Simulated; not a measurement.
# AlO (doublet): PBE, r2SCAN, PBE0, B3LYP, r2SCAN0, wB97M-V, B2PLYP, RPA-PBE over vertical spin and charge gaps, 6-31G, part 2 of 3

Gaussian basis; 6-31G, all electrons in the functionals, frozen cores in the correlation of double hybrids and RPA. Earlier steps stand in the parts before.

### 14 B3LYP, charge 0, doublet

The input, in.yaml:

```yaml
crystal:
  periodic: [false, false, false]
  atoms:
    - {symbol: Al, position_ang: [0.000000, 0.000000, 0.000000]}
    - {symbol: O, position_ang: [0.000000, 0.000000, 1.620001]}
basis:
  gaussian: {orbitals: 6-31G}
magnetization: {spin_polarized: true, initial_magnetization: 1}
hamiltonian: {xc: {name: B3LYP}}
```

Run with:

```sh
$ dft run in.yaml --threads 1 --pin off --events-out ev --progress --plain --max-ram 2393MiB
```

Log, shortened:

```text
Functional definition: B3LYP
  name "B3LYP"
  cite "Stephens, Devlin, Chabalowski & Frisch, J. Phys. Chem. 98, 11623 (1994) doi:10.1021/j100096a001"
  cite "Becke, Phys. Rev. A 38, 3098 (1988) doi:10.1103/PhysRevA.38.3098"
  cite "Lee, Yang & Parr, Phys. Rev. B 37, 785 (1988) doi:10.1103/PhysRevB.37.785"
  cite "Vosko, Wilk & Nusair, Can. J. Phys. 58, 1200 (1980) doi:10.1139/p80-159"
[...]
214 factors; integrals over basis functions are off by at most 1.3e-4 eV
[...]
mean field -8641.71505403 eV, -317.5771706708 hartree, gradient 7.6e-6 eV, S^2 0.756637; 1 other end points of the search recorded, 0 dependent functions left out
reference -8641.71522778 eV, -317.5771770561 hartree; 11, 10 occupied and 11, 12 virtual orbitals, 214 factors
Total energy: -8641.71522778 eV, -317.5771770561 hartree
```

Wall time 0.78 s (1 thread of Arm Neoverse V1, shared host).

From the report: ⟨S²⟩ of the determinant 0.757 (pure doublet: 0.75).

### 15 B3LYP, charge 0, quartet

in.yaml, as its differences from that of step 14:

```diff
@@ -7,3 +7,3 @@
   gaussian: {orbitals: 6-31G}
-magnetization: {spin_polarized: true, initial_magnetization: 1}
+magnetization: {spin_polarized: true, initial_magnetization: 3}
 hamiltonian: {xc: {name: B3LYP}}
```

Launched as before.

Log, shortened:

```text
Functional definition: B3LYP
  name "B3LYP"
  cite "Stephens, Devlin, Chabalowski & Frisch, J. Phys. Chem. 98, 11623 (1994) doi:10.1021/j100096a001"
  cite "Becke, Phys. Rev. A 38, 3098 (1988) doi:10.1103/PhysRevA.38.3098"
  cite "Lee, Yang & Parr, Phys. Rev. B 37, 785 (1988) doi:10.1103/PhysRevB.37.785"
  cite "Vosko, Wilk & Nusair, Can. J. Phys. 58, 1200 (1980) doi:10.1139/p80-159"
[...]
214 factors; integrals over basis functions are off by at most 1.3e-4 eV
[...]
mean field -8637.73629566 eV, -317.4309539977 hartree, gradient 2.3e-6 eV, S^2 3.751957; 4 other end points of the search recorded, 0 dependent functions left out
reference -8637.73647336 eV, -317.4309605281 hartree; 12, 9 occupied and 10, 13 virtual orbitals, 214 factors
Total energy: -8637.73647336 eV, -317.4309605281 hartree
```

It took 1.4 s on 1 thread of Arm Neoverse V1, shared host.

From the report: ⟨S²⟩ of the determinant 3.752 (pure quartet: 3.75).

From charge 0, doublet: +383.9 kJ/mol.

### 16 B3LYP, charge 1, singlet

in.yaml, as its differences from that of step 15:

```diff
@@ -7,3 +7,4 @@
   gaussian: {orbitals: 6-31G}
-magnetization: {spin_polarized: true, initial_magnetization: 3}
+total_charge: 1
+magnetization: {spin_polarized: true, initial_magnetization: 0}
 hamiltonian: {xc: {name: B3LYP}}
```

Launched as before.

Log, shortened:

```text
Functional definition: B3LYP
  name "B3LYP"
  cite "Stephens, Devlin, Chabalowski & Frisch, J. Phys. Chem. 98, 11623 (1994) doi:10.1021/j100096a001"
  cite "Becke, Phys. Rev. A 38, 3098 (1988) doi:10.1103/PhysRevA.38.3098"
  cite "Lee, Yang & Parr, Phys. Rev. B 37, 785 (1988) doi:10.1103/PhysRevB.37.785"
  cite "Vosko, Wilk & Nusair, Can. J. Phys. 58, 1200 (1980) doi:10.1139/p80-159"
[...]
214 factors; integrals over basis functions are off by at most 1.3e-4 eV
[...]
mean field -8631.45243586 eV, -317.2000264091 hartree, gradient 5.5e-6 eV, S^2 0.628167; 9 other end points of the search recorded, 0 dependent functions left out
reference -8631.45261950 eV, -317.2000331580 hartree; 10, 10 occupied and 12, 12 virtual orbitals, 214 factors
Total energy: -8631.45261950 eV, -317.2000331580 hartree
```

Run time: 2.7 s. Hardware: 1 thread of Arm Neoverse V1, shared host.

From the report: ⟨S²⟩ of the determinant 0.628 (pure singlet: 0.00). The determinant is far from a pure spin state, so its energy mixes those of several spin states (harmless only where they are near-degenerate, as at dissociation).

From charge 0, doublet: +990.2 kJ/mol.

### 17 B3LYP, charge 1, triplet

in.yaml, as its differences from that of step 16:

```diff
@@ -8,3 +8,3 @@
 total_charge: 1
-magnetization: {spin_polarized: true, initial_magnetization: 0}
+magnetization: {spin_polarized: true, initial_magnetization: 2}
 hamiltonian: {xc: {name: B3LYP}}
```

Same command.

Log, shortened:

```text
Functional definition: B3LYP
  name "B3LYP"
  cite "Stephens, Devlin, Chabalowski & Frisch, J. Phys. Chem. 98, 11623 (1994) doi:10.1021/j100096a001"
  cite "Becke, Phys. Rev. A 38, 3098 (1988) doi:10.1103/PhysRevA.38.3098"
  cite "Lee, Yang & Parr, Phys. Rev. B 37, 785 (1988) doi:10.1103/PhysRevB.37.785"
  cite "Vosko, Wilk & Nusair, Can. J. Phys. 58, 1200 (1980) doi:10.1139/p80-159"
[...]
214 factors; integrals over basis functions are off by at most 1.3e-4 eV
[...]
mean field -8631.49025454 eV, -317.2014162201 hartree, gradient 7.3e-6 eV, S^2 2.004189; 1 other end points of the search recorded, 0 dependent functions left out
reference -8631.49043765 eV, -317.2014229492 hartree; 11, 9 occupied and 11, 13 virtual orbitals, 214 factors
Total energy: -8631.49043765 eV, -317.2014229492 hartree
```

It took 0.69 s on 1 thread of Arm Neoverse V1, shared host.

From the report: ⟨S²⟩ of the determinant 2.004 (pure triplet: 2.00).

From charge 0, doublet: +986.5 kJ/mol.

### 18 r2SCAN0, charge 0, doublet

The input, in.yaml:

```yaml
crystal:
  periodic: [false, false, false]
  atoms:
    - {symbol: Al, position_ang: [0.000000, 0.000000, 0.000000]}
    - {symbol: O, position_ang: [0.000000, 0.000000, 1.620001]}
basis:
  gaussian: {orbitals: 6-31G}
magnetization: {spin_polarized: true, initial_magnetization: 1}
hamiltonian: {xc: {name: r2SCAN0}}
```

Same command.

Log, shortened:

```text
Functional definition: r2SCAN0
  name "r2SCAN0"
  cite "Bursch, Neugebauer, Ehlert & Grimme, J. Chem. Phys. 156, 134105 (2022) doi:10.1063/5.0086040"
  cite "Furness, Kaplan, Ning, Perdew & Sun, J. Phys. Chem. Lett. 11, 8208 (2020) doi:10.1021/acs.jpclett.0c02405"
  cite "Furness, Kaplan, Ning, Perdew & Sun, J. Phys. Chem. Lett. 11, 9248 (2020) doi:10.1021/acs.jpclett.0c03077"
  parent r2scan
[...]
214 factors; integrals over basis functions are off by at most 1.3e-4 eV
[...]
mean field -8638.75305893 eV, -317.4683193586 hartree, gradient 1.1e-5 eV, S^2 0.764409; 3 other end points of the search recorded, 0 dependent functions left out
reference -8638.75307015 eV, -317.4683197710 hartree; 11, 10 occupied and 11, 12 virtual orbitals, 214 factors
Total energy: -8638.75307015 eV, -317.4683197710 hartree
```

It took 2 s on 1 thread of Arm Neoverse V1, shared host.

From the report: ⟨S²⟩ of the determinant 0.764 (pure doublet: 0.75).

### 19 r2SCAN0, charge 1, singlet

in.yaml, as its differences from that of step 18:

```diff
@@ -7,3 +7,4 @@
   gaussian: {orbitals: 6-31G}
-magnetization: {spin_polarized: true, initial_magnetization: 1}
+total_charge: 1
+magnetization: {spin_polarized: true, initial_magnetization: 0}
 hamiltonian: {xc: {name: r2SCAN0}}
```

The command is unchanged.

Log, shortened:

```text
Functional definition: r2SCAN0
  name "r2SCAN0"
  cite "Bursch, Neugebauer, Ehlert & Grimme, J. Chem. Phys. 156, 134105 (2022) doi:10.1063/5.0086040"
  cite "Furness, Kaplan, Ning, Perdew & Sun, J. Phys. Chem. Lett. 11, 8208 (2020) doi:10.1021/acs.jpclett.0c02405"
  cite "Furness, Kaplan, Ning, Perdew & Sun, J. Phys. Chem. Lett. 11, 9248 (2020) doi:10.1021/acs.jpclett.0c03077"
  parent r2scan
[...]
214 factors; integrals over basis functions are off by at most 1.3e-4 eV
[...]
mean field -8628.72243326 eV, -317.0997006641 hartree, gradient 3.6e-6 eV, S^2 0.995519; 8 other end points of the search recorded, 0 dependent functions left out
reference -8628.72244617 eV, -317.0997011387 hartree; 10, 10 occupied and 12, 12 virtual orbitals, 214 factors
Total energy: -8628.72244617 eV, -317.0997011387 hartree
```

Wall time 7.5 s (1 thread of Arm Neoverse V1, shared host).

From the report: ⟨S²⟩ of the determinant 0.996 (pure singlet: 0.00). The determinant is far from a pure spin state, so its energy mixes those of several spin states (harmless only where they are near-degenerate, as at dissociation).

From charge 0, doublet: +967.8 kJ/mol.

### 20 wB97M-V, charge 0, doublet

The input, in.yaml:

```yaml
crystal:
  periodic: [false, false, false]
  atoms:
    - {symbol: Al, position_ang: [0.000000, 0.000000, 0.000000]}
    - {symbol: O, position_ang: [0.000000, 0.000000, 1.620001]}
basis:
  gaussian: {orbitals: 6-31G}
magnetization: {spin_polarized: true, initial_magnetization: 1}
hamiltonian: {xc: {name: wB97M-V}}
output: {orbitals: {seedname: orbitals}}
```

The command is unchanged.

Log, shortened:

```text
Functional definition: wB97M-V
  name "wB97M-V"
  cite "Mardirossian & Head-Gordon, J. Chem. Phys. 144, 214110 (2016) doi:10.1063/1.4952647"
  cite "Becke, J. Chem. Phys. 107, 8554 (1997) doi:10.1063/1.475007"
  cite "Vydrov & Van Voorhis, J. Chem. Phys. 133, 244103 (2010) doi:10.1063/1.3521275"
  # Of w^i u^j: cxij and so on, Table III.
[...]
  gx(w, u) = 1 - cx + cx01*u + cx10*w
[...]
214 factors; integrals over basis functions are off by at most 1.3e-4 eV
108 factors; integrals over basis functions are off by at most 3.0e-6 eV
[...]
mean field -8640.12674392 eV, -317.5188013508 hartree, gradient 2.2e-5 eV, S^2 0.758444; 1 other end points of the search recorded, 0 dependent functions left out
reference -8640.12678031 eV, -317.5188026880 hartree; 11, 10 occupied and 11, 12 virtual orbitals, 214 factors
Total energy: -8640.12678031 eV, -317.5188026880 hartree
```

Run time: 3.9 s. Hardware: 1 thread of Arm Neoverse V1, shared host.

From the report: ⟨S²⟩ of the determinant 0.758 (pure doublet: 0.75).

### 21 wB97M-V, charge 0, quartet

The input, in.yaml:

```yaml
crystal:
  periodic: [false, false, false]
  atoms:
    - {symbol: Al, position_ang: [0.000000, 0.000000, 0.000000]}
    - {symbol: O, position_ang: [0.000000, 0.000000, 1.620001]}
basis:
  gaussian: {orbitals: 6-31G}
magnetization: {spin_polarized: true, initial_magnetization: 3}
hamiltonian: {xc: {name: wB97M-V}}
output: {forces: true, orbitals: {seedname: orbitals}}
```

Launched as before.

Log:

```text
Functional definition: wB97M-V
  name "wB97M-V"
  cite "Mardirossian & Head-Gordon, J. Chem. Phys. 144, 214110 (2016) doi:10.1063/1.4952647"
  cite "Becke, J. Chem. Phys. 107, 8554 (1997) doi:10.1063/1.475007"
  cite "Vydrov & Van Voorhis, J. Chem. Phys. 133, 244103 (2010) doi:10.1063/1.3521275"
  # Of w^i u^j: cxij and so on, Table III.
  parameter omega = 0.3/bohr
  parameter cx = 0.15
  parameter cx01 = 1.007
  parameter cx10 = 0.259
  parameter css00 = 0.443
  parameter css04 = -1.437
  parameter css10 = -4.535
  parameter css20 = -3.390
  parameter css43 = 4.278
  parameter cos00 = 1.000
  parameter cos10 = 1.358
  parameter cos20 = 2.924
  parameter cos21 = -8.812
  parameter cos60 = -1.390
  parameter cos61 = 9.142
  parameter b = 6.0
  parameter c = 0.01
  gx(w, u) = 1 - cx + cx01*u + cx10*w
  gss(w, u) = css00 + css04*u^4 + css10*w + css20*w^2 + css43*w^4*u^3
  gos(w, u) = cos00 + cos10*w + (cos20 + cos21*u)*w^2 + (cos60 + cos61*u)*w^6
  exchange = spin_sum(e_x_unif_sr(omega)*gx(b97_w, b97_u_x)) + cx*exact_x_sr(omega) + exact_x_lr(omega)
  correlation = spin_sum(e_c_pw_mod_same_spin*gss(b97_w, b97_u_same))
      + integral(e_c_pw_mod_opposite_spin*gos(b97_w_opposite, b97_u_opposite)) + vv10(b, c)
214 factors; integrals over basis functions are off by at most 1.3e-4 eV
108 factors; integrals over basis functions are off by at most 3.0e-6 eV
mean field evaluation 1: about -8634.5233 eV, gradient 1.6e1 eV
mean field evaluation 2: about -8634.6598 eV, gradient 1.7e1 eV
mean field evaluation 4: about -8635.8182 eV, gradient 5.0e-1 eV
mean field evaluation 8: about -8635.8334 eV, gradient 3.8e-2 eV
mean field evaluation 16: about -8635.8335 eV, gradient 1.1e-4 eV
mean field evaluation 32: about -8635.8335 eV, gradient 8.1e-5 eV
mean field -8636.11324842 eV, -317.3713081118 hartree, gradient 2.6e-5 eV, S^2 3.752482; 3 other end points of the search recorded, 0 dependent functions left out
the calculation of the forces begins
reference -8636.11328071 eV, -317.3713092984 hartree; 12, 9 occupied and 10, 13 virtual orbitals, 214 factors
Total energy: -8636.11328071 eV, -317.3713092984 hartree
Atom 0 at     0.000000     0.000000     0.000000 Å, force    -0.000000     0.000000    -7.707245 eV/Å
Atom 1 at     0.000000     0.000000     1.620001 Å, force     0.000000    -0.000000     7.707245 eV/Å
Dipole moment:    -0.000000    -0.000000    -0.435599 e Å
```

Run time: 9 s. Hardware: 1 thread of Arm Neoverse V1, shared host.

From the report: ⟨S²⟩ of the determinant 3.752 (pure quartet: 3.75).

From charge 0, doublet: +387.2 kJ/mol.

### 22 wB97M-V, charge 1, singlet

in.yaml, as its differences from that of step 21:

```diff
@@ -7,3 +7,4 @@
   gaussian: {orbitals: 6-31G}
-magnetization: {spin_polarized: true, initial_magnetization: 3}
+total_charge: 1
+magnetization: {spin_polarized: true, initial_magnetization: 0}
 hamiltonian: {xc: {name: wB97M-V}}
```

The command is unchanged.

Log:

```text
Functional definition: wB97M-V
  name "wB97M-V"
  cite "Mardirossian & Head-Gordon, J. Chem. Phys. 144, 214110 (2016) doi:10.1063/1.4952647"
  cite "Becke, J. Chem. Phys. 107, 8554 (1997) doi:10.1063/1.475007"
  cite "Vydrov & Van Voorhis, J. Chem. Phys. 133, 244103 (2010) doi:10.1063/1.3521275"
  # Of w^i u^j: cxij and so on, Table III.
  parameter omega = 0.3/bohr
  parameter cx = 0.15
  parameter cx01 = 1.007
  parameter cx10 = 0.259
  parameter css00 = 0.443
  parameter css04 = -1.437
  parameter css10 = -4.535
  parameter css20 = -3.390
  parameter css43 = 4.278
  parameter cos00 = 1.000
  parameter cos10 = 1.358
  parameter cos20 = 2.924
  parameter cos21 = -8.812
  parameter cos60 = -1.390
  parameter cos61 = 9.142
  parameter b = 6.0
  parameter c = 0.01
  gx(w, u) = 1 - cx + cx01*u + cx10*w
  gss(w, u) = css00 + css04*u^4 + css10*w + css20*w^2 + css43*w^4*u^3
  gos(w, u) = cos00 + cos10*w + (cos20 + cos21*u)*w^2 + (cos60 + cos61*u)*w^6
  exchange = spin_sum(e_x_unif_sr(omega)*gx(b97_w, b97_u_x)) + cx*exact_x_sr(omega) + exact_x_lr(omega)
  correlation = spin_sum(e_c_pw_mod_same_spin*gss(b97_w, b97_u_same))
      + integral(e_c_pw_mod_opposite_spin*gos(b97_w_opposite, b97_u_opposite)) + vv10(b, c)
214 factors; integrals over basis functions are off by at most 1.3e-4 eV
108 factors; integrals over basis functions are off by at most 3.0e-6 eV
mean field evaluation 1: about -8601.3683 eV, gradient 7.7e1 eV
mean field evaluation 2: about -8426.4057 eV, gradient 1.3e2 eV
mean field evaluation 4: about -8629.0581 eV, gradient 1.0e1 eV
mean field evaluation 8: about -8629.8343 eV, gradient 4.4e-1 eV
mean field evaluation 16: about -8629.8413 eV, gradient 5.9e-6 eV
mean field evaluation 32: about -8629.9373 eV, gradient 7.2e-1 eV
mean field evaluation 64: about -8629.9128 eV, gradient 7.5e-3 eV
mean field -8629.98528760 eV, -317.1461097054 hartree, gradient 4.1e-6 eV, S^2 0.779071; 8 other end points of the search recorded, 0 dependent functions left out
the calculation of the forces begins
reference -8629.98532958 eV, -317.1461112478 hartree; 10, 10 occupied and 12, 12 virtual orbitals, 214 factors
Total energy: -8629.98532958 eV, -317.1461112478 hartree
Atom 0 at     0.000000     0.000000     0.000000 Å, force    -0.000000     0.000000    -4.646883 eV/Å
Atom 1 at     0.000000     0.000000     1.620001 Å, force     0.000000    -0.000000     4.646883 eV/Å
Dipole moment:    -0.096571     0.129056    -1.158155 e Å
```

Run time: 15 s. Hardware: 1 thread of Arm Neoverse V1, shared host.

From the report: ⟨S²⟩ of the determinant 0.779 (pure singlet: 0.00). The determinant is far from a pure spin state, so its energy mixes those of several spin states (harmless only where they are near-degenerate, as at dissociation).

From charge 0, doublet: +978.5 kJ/mol.

### 23 wB97M-V, charge 1, triplet

in.yaml, as its differences from that of step 22:

```diff
@@ -8,3 +8,3 @@
 total_charge: 1
-magnetization: {spin_polarized: true, initial_magnetization: 0}
+magnetization: {spin_polarized: true, initial_magnetization: 2}
 hamiltonian: {xc: {name: wB97M-V}}
```

Launched as before.

Log:

```text
Functional definition: wB97M-V
  name "wB97M-V"
  cite "Mardirossian & Head-Gordon, J. Chem. Phys. 144, 214110 (2016) doi:10.1063/1.4952647"
  cite "Becke, J. Chem. Phys. 107, 8554 (1997) doi:10.1063/1.475007"
  cite "Vydrov & Van Voorhis, J. Chem. Phys. 133, 244103 (2010) doi:10.1063/1.3521275"
  # Of w^i u^j: cxij and so on, Table III.
  parameter omega = 0.3/bohr
  parameter cx = 0.15
  parameter cx01 = 1.007
  parameter cx10 = 0.259
  parameter css00 = 0.443
  parameter css04 = -1.437
  parameter css10 = -4.535
  parameter css20 = -3.390
  parameter css43 = 4.278
  parameter cos00 = 1.000
  parameter cos10 = 1.358
  parameter cos20 = 2.924
  parameter cos21 = -8.812
  parameter cos60 = -1.390
  parameter cos61 = 9.142
  parameter b = 6.0
  parameter c = 0.01
  gx(w, u) = 1 - cx + cx01*u + cx10*w
  gss(w, u) = css00 + css04*u^4 + css10*w + css20*w^2 + css43*w^4*u^3
  gos(w, u) = cos00 + cos10*w + (cos20 + cos21*u)*w^2 + (cos60 + cos61*u)*w^6
  exchange = spin_sum(e_x_unif_sr(omega)*gx(b97_w, b97_u_x)) + cx*exact_x_sr(omega) + exact_x_lr(omega)
  correlation = spin_sum(e_c_pw_mod_same_spin*gss(b97_w, b97_u_same))
      + integral(e_c_pw_mod_opposite_spin*gos(b97_w_opposite, b97_u_opposite)) + vv10(b, c)
214 factors; integrals over basis functions are off by at most 1.3e-4 eV
108 factors; integrals over basis functions are off by at most 3.0e-6 eV
mean field evaluation 1: about -8619.7163 eV, gradient 4.7e1 eV
mean field evaluation 2: about -8597.2059 eV, gradient 8.4e1 eV
mean field evaluation 4: about -8630.1094 eV, gradient 9.0e-1 eV
mean field evaluation 8: about -8630.1281 eV, gradient 3.9e-2 eV
mean field evaluation 16: about -8630.1282 eV, gradient 1.2e-5 eV
mean field -8630.12819152 eV, -317.1513613275 hartree, gradient 1.2e-5 eV, S^2 2.005852; 1 other end points of the search recorded, 0 dependent functions left out
the calculation of the forces begins
reference -8630.12823214 eV, -317.1513628202 hartree; 11, 9 occupied and 11, 13 virtual orbitals, 214 factors
Total energy: -8630.12823214 eV, -317.1513628202 hartree
Atom 0 at     0.000000     0.000000     0.000000 Å, force    -0.000000     0.000000    -6.836272 eV/Å
Atom 1 at     0.000000     0.000000     1.620001 Å, force     0.000000    -0.000000     6.836272 eV/Å
Dipole moment:    -0.000000    -0.000000    -0.963561 e Å
```

Run time: 3.9 s. Hardware: 1 thread of Arm Neoverse V1, shared host.

From the report: ⟨S²⟩ of the determinant 2.006 (pure triplet: 2.00).

From charge 0, doublet: +964.7 kJ/mol.

### 24 B2PLYP, charge 0, doublet

The input, in.yaml:

```yaml
crystal:
  periodic: [false, false, false]
  atoms:
    - {symbol: Al, position_ang: [0.000000, 0.000000, 0.000000]}
    - {symbol: O, position_ang: [0.000000, 0.000000, 1.620001]}
basis:
  gaussian: {orbitals: 6-31G}
magnetization: {spin_polarized: true, initial_magnetization: 1}
hamiltonian: {xc: {name: B2PLYP}}
correlation: {electrons: outside_noble_gas}
```

The command is unchanged.

Log, shortened:

```text
Functional definition: B2PLYP
  name "B2PLYP"
  cite "Grimme, J. Chem. Phys. 124, 034108 (2006) doi:10.1063/1.2148954"
  cite "Becke, Phys. Rev. A 38, 3098 (1988) doi:10.1103/PhysRevA.38.3098"
  cite "Lee, Yang & Parr, Phys. Rev. B 37, 785 (1988) doi:10.1103/PhysRevB.37.785"
[...]
214 factors; integrals over basis functions are off by at most 1.3e-4 eV
[...]
mean field -8634.02432956 eV, -317.2945417595 hartree, gradient 2.6e-6 eV, S^2 0.772805; 6 other end points of the search recorded, 0 dependent functions left out
6 core orbitals not correlated: weight in the atoms' cores, before any rotation towards them, 1.000 or more for the frozen orbitals, at most 0.000 for the correlated occupied ones
reference -8634.02443768 eV, -317.2945457326 hartree; 5, 4 occupied and 11, 12 virtual orbitals, 214 factors
second order -6.12177442 eV of doubles, -0.00000000 eV of singles
Total energy: -8635.67731677 eV, -317.3552879189 hartree
```

It took 1.8 s on 1 thread of Arm Neoverse V1, shared host.

From the report: ⟨S²⟩ of the determinant 0.773 (pure doublet: 0.75).

### 25 B2PLYP, charge 0, quartet

in.yaml, as its differences from that of step 24:

```diff
@@ -7,3 +7,3 @@
   gaussian: {orbitals: 6-31G}
-magnetization: {spin_polarized: true, initial_magnetization: 1}
+magnetization: {spin_polarized: true, initial_magnetization: 3}
 hamiltonian: {xc: {name: B2PLYP}}
```

Same command.

Log, shortened:

```text
Functional definition: B2PLYP
  name "B2PLYP"
  cite "Grimme, J. Chem. Phys. 124, 034108 (2006) doi:10.1063/1.2148954"
  cite "Becke, Phys. Rev. A 38, 3098 (1988) doi:10.1103/PhysRevA.38.3098"
  cite "Lee, Yang & Parr, Phys. Rev. B 37, 785 (1988) doi:10.1103/PhysRevB.37.785"
[...]
214 factors; integrals over basis functions are off by at most 1.3e-4 eV
[...]
mean field -8630.84645109 eV, -317.1777568799 hartree, gradient 4.7e-6 eV, S^2 3.753066; 6 other end points of the search recorded, 0 dependent functions left out
6 core orbitals not correlated: weight in the atoms' cores, before any rotation towards them, 1.000 or more for the frozen orbitals, at most 0.000 for the correlated occupied ones
reference -8630.84655948 eV, -317.1777608630 hartree; 6, 3 occupied and 10, 13 virtual orbitals, 214 factors
second order -3.38337460 eV of doubles, -0.00000000 eV of singles
Total energy: -8631.76007062 eV, -317.2113317782 hartree
```

It took 2.3 s on 1 thread of Arm Neoverse V1, shared host.

From the report: ⟨S²⟩ of the determinant 3.753 (pure quartet: 3.75).

From charge 0, doublet: +378.0 kJ/mol.

[end of part 2 of 3]
